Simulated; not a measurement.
System: chalcopyrite AgInS2. Method: HSE06 (PAW).

Run with plane-wave cutoff 460 eV, 6×6×6 k mesh, Fermi–Dirac smearing 0.01 eV, no spin polarisation, scalar-relativistic PAW data made under PBE.

Cell (relaxed with PBEsol):

```
CELL_PARAMETERS angstrom
     -2.90087     2.90087     5.66925
      2.90087    -2.90087     5.66925
      2.90087     2.90087    -5.66925
ATOMIC_POSITIONS crystal
  In 0.25000 0.75000 0.50000
  In 0.50000 0.50000 0.00000
  Ag 0.00000 0.00000 0.00000
  Ag 0.75000 0.25000 0.50000
  S  0.62064 0.62500 0.49564
  S  0.37500 0.87064 0.99564
  S  0.12936 0.12500 0.50436
  S  0.87500 0.37936 0.00436
```

Problem. Estimate the band gap that the calculation returns.

Solution. 
- band gap: 1.39 eV (on the SCF k mesh)

Measured, for comparison: band gap 1.87 eV (temperature not stated, not corrected to a static lattice, direct or pseudo-direct at Γ; as tabulated in Ghosh et al. (2024), arXiv:2401.16805).

Note: cell and atoms aren't relaxed at this level (largest force component 0.43 eV/Å, pressure 2.0 GPa).

Spin–orbit coupling is not included.

The computed numbers hold no vibrational or temperature effects.

Cost on a shared machine: about 18 core-minutes (a rough figure).

The program is a first-principles code.
